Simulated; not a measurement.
According to the unnamed program at the PBE level (PAW), Na in the bcc (W type) structure (Im-3m) relaxes to a = 4.197 Å.

Electronic character: metallic (no gap).

An equation-of-state fit gives a bulk modulus of 78 kbar. The relaxed-ion elastic constants in GPa are C11 = 8.7, C12 = 7.3, C44 = 6.2. The elastic constants imply a Debye temperature near 163 K.

Measured, for comparison: a (Å) 4.214 [static lattice; 0 K; as given in Daniel Mejia-Rodriguez, S. B. Trickey, Physical review. B. (2018), arXiv:1807.09216] against 4.197; B₀ (GPa) 7.9 [static lattice; 0 K; as given in Daniel Mejia-Rodriguez, S. B. Trickey, Physical review. B. (2018), arXiv:1807.09216] against 7.8; C11 (GPa) 8.2 [temperature not stated; as given in arXiv:1601.06701] against 8.7. The calculation is for a static lattice.

The cell was relaxed with PBE under the symmetry of its start. As this level gives no gap, shear constants depend on the k-mesh and smearing (Fermi–Dirac, 0.1 eV here).

Potentials: the earlier of the program's two PAW sets.
